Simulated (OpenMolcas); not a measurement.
# PBE/def2-TZVP run of HBS (hydrogen boron sulfide)

Aim: a single-point energy of HBS (hydrogen boron sulfide). 

Program for the calculation: OpenMolcas 26.06.

1 further run of the same task is left out (set aside as unsound or not needed).

**Measured values to compare with.**

From NIST CCCBDB, for the gas: dipole moment 1.3 D.

The runs below are set against these values where they give the same quantity.

### 1 The structure to begin with

HBS: 3 atoms, total charge 0, spin state singlet. As SMILES, `B=S`. The coordinates come from a PBE0-D4/def2-TZVP relaxation.

Bond lengths: B1–S2 1.598 Å, B1–H3 1.175 Å. Angles: S2–B1–H3 180.0°.

### 2 The energy at PBE/def2-TZVP

File job.input:

```
&GATEWAY
BASLIB=$CurrDir
COORD
3
angstrom
B       -0.038660      -0.014560       0.134750
S        0.399170       0.147640      -1.393290
H       -0.360510      -0.133080       1.258530
BASIS=def2-TZVP
GROUP=NoSym
&SEWARD
GRIDINPUT
Grid=Coarse
End of Grid
&SCF
KSDFT=PBE
PRORBITALS=0
```

The basis set def2-TZVP is read from a file made from the Basis Set Exchange's data (not shown).

Run with:

```sh
$ export MOLCAS_MEM=1860
$ pymolcas job.input > job.log
```

What it wrote:

```text
--- Start Module: gateway ---
[...]
--- Stop Module: gateway /rc=_RC_ALL_IS_WELL_ ---
--- Start Module: seward ---
[...]
      Basis functions           74
--- Stop Module: seward /rc=_RC_ALL_IS_WELL_ ---
[...]
--- Start Module: scf ---
[...]
       Convergence after  13 Iterations
[...]
::    Total KS-DFT energy                            -423.4551851384
[...]
      Total spin, S                                     0.0000000000
[...]
      Total electronic charge=   22.000000
      Total            charge=   -0.000000
[...]
      Dipole Moment (debye):
      Origin of the operator (angstrom)=    0.2722    0.1006   -0.9501
                   X= -3.3429E-01               Y= -1.2376E-01               Z=  1.1667E+00           Total=  1.2200E+00
      Quadrupole Moment (debye*angstrom):
[...]
--- Stop Module: scf /rc=_RC_ALL_IS_WELL_ ---
[...]
```

It took 4.8 s on 1 thread of Arm Neoverse V1, shared host; peak memory 0.42 GiB.

### 3 Outcome

Level: PBE/def2-TZVP.

```
     quantity          value
 total energy  -423.45519 Eh
dipole moment         1.22 D
  HOMO energy       -7.40 eV
  LUMO energy       -2.09 eV
HOMO–LUMO gap        5.31 eV
```

Mulliken charges run from -0.08 on S2 to +0.10 on H3; they depend strongly on the basis. The measured dipole moment is 1.30 D (NIST CCCBDB); the computed value is 0.08 D (6 %) too low.
